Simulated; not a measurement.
**Property card for Li2O**

Li$_{2}$O (anti-fluorite, space group No. 225), a = b = c = 4.580 Å, α = β = γ = 90.00°; the cell used has 3 atoms.

Space group Fm-3m (No. 225), anti-fluorite; conventional cell a = b = c = 4.5799 Å, α = β = γ = 90.00°.

Method: PBEsol in a plane-wave PAW code. Structure relaxed to zero pressure with the same functional. Other levels are named where they apply.

Cell and energy:

```json
{
 "volume_per_atom": "8.01 Å³",
 "density": "2.07 g/cm³",
 "Formation energy from the elements (no fitted shifts)": "-1.84 eV/atom"
}
```

Electronic structure:

```json
{
 "band_gap": "4.88 eV (indirect)",
 "valence_band_maximum": "at Γ",
 "conduction_band_minimum": "at X (3 equivalent valleys)",
 "smallest_direct_gap_on_the_standard_path": "5.34 eV",
 "electron_effective_mass": "0.43, 0.43, 0.82 mₑ (principal values)",
 "Hole effective mass, band 1 of 3 at the edge": "1.7 along [100], 14 along [110], 4.2 along [111] (mₑ)",
 "Hole effective mass, band 2 of 3 at the edge": "1.7 along [100], 1.7 along [110], 4.2 along [111] (mₑ)",
 "Hole effective mass, band 3 of 3 at the edge": "0.91 along [100], 0.62 along [110], 0.56 along [111] (mₑ)",
 "HSE06 gap on the PBEsol cell": "6.64 eV"
}
```

Mechanics:

```json
{
  "Bulk modulus (Birch–Murnaghan fit)": "82.9 GPa",
  "Pressure derivative B′": "3.9",
  "Elastic constants (relaxed ions, GPa)": "C11 = 209, C12 = 19.7, C44 = 58.6",
  "mechanical_stability": "stable (all eigenvalues of C positive)",
  "hill_bulk_and_shear_moduli": "82.8 and 71.1 GPa",
  "Young's modulus": "166 GPa",
  "Poisson's ratio": "0.17",
  "debye_temperature_from_the_elastic_constants": "961 K"
}
```

Dielectric response:

```json
{
  "Electronic dielectric constant ε∞ (DFPT)": "2.94",
  "Static dielectric constant ε0 (ions relaxed, cell fixed)": "7.46",
  "Born charges (a third of the trace)": "O -1.79, Li +0.90 e"
}
```

Phonons:

```json
{
 "Highest zone-centre frequency (without LO–TO term)": "535 cm⁻¹",
 "zone_centre_stability": "no imaginary mode at Γ"
}
```

Measured values beside these (the calculation is for a static lattice, so differences also hold thermal and zero-point effects unless the basis says static lattice):

| quantity | measured | PBEsol | basis and source |
|---|---|---|---|
| gap (eV) | 8.00 | 4.88; HSE06 6.64 | temperature not stated; as given in arXiv:1807.05623 |
| a (Å) | 4.573 | 4.580 | 0 K or low temperature; a(T) extrapolated to 0 K; zero-point expansion not removed; as given in Alok Shukla, Michael Dolg, Peter Fulde et al., The Journal of Chemical Physics (1998), arXiv:cond-mat/9803380 |
| B₀ (GPa) | 89.0 | 82.9 | 0 K or low temperature; extrapolated to 0 K; zero-point effect not removed; as given in Alok Shukla, Michael Dolg, Peter Fulde et al., The Journal of Chemical Physics (1998), arXiv:cond-mat/9803380 |
| ε∞ | 2.68 | 2.94 | temperature not stated; as given in Priya Sony, Alok Shukla, Physical Review B (2008), arXiv:0801.3308 |

The PBEsol relaxation kept the symmetry of its start. The references are the lowest solids computed at this level, not always the standard phases (solids in place of the gases).

Potentials: the later of the program's two PAW sets.
